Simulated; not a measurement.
We consider rock-salt LiBr, described by r²SCAN-D4 (PAW).

Settings: plane-wave cutoff 560 eV, 10×10×10 k mesh, Fermi–Dirac smearing 0.01 eV, scalar-relativistic PAW data made under PBE.

The volume scan:

| V (Å³/atom) | E − E_lowest (meV/atom) | P (GPa) |
|---|---|---|
| 19.064 | 7.36 | 2.047 |
| 19.470 | 3.15 | 1.290 |
| 19.876 | 0.76 | 0.610 |
| 20.281 | 0.00 | 0.000 |
| 20.687 | 0.70 | -0.547 |
| 21.092 | 2.72 | -1.037 |
| 21.498 | 5.91 | -1.478 |

Problem. Estimate the bulk modulus from the pressures at 19.876 and 20.687 Å³/atom, and compare it with a fit to all energies.

Solution. B = −V dP/dV. Between V = 19.876 and 20.687 Å³/atom, dP/dV = (-0.547 − (0.610))/(20.687 − 19.876) = -1.43 GPa per Å³/atom; at the midpoint 20.282 Å³/atom this gives B ≈ 28.9 GPa. The third-order Birch–Murnaghan fit gives V0 = 20.282 Å³/atom, B0 = 28.8 GPa, B′ = 4.4, which lies within 1 % of that estimate.

Measured, for comparison: bulk modulus 26.3 GPa (4 K, zero-point motion not removed; as tabulated in Doll and Stoll (1998), arXiv:cond-mat/9801031); equilibrium volume per atom 20.34 Å³/atom (low temperature, zero-point motion not removed; as tabulated in Doll and Stoll (1998), arXiv:cond-mat/9801031). Computed (rounded) less measured: bulk modulus +10 %, equilibrium volume per atom -0.3 %.

Static lattice: no zero-point or thermal effects.
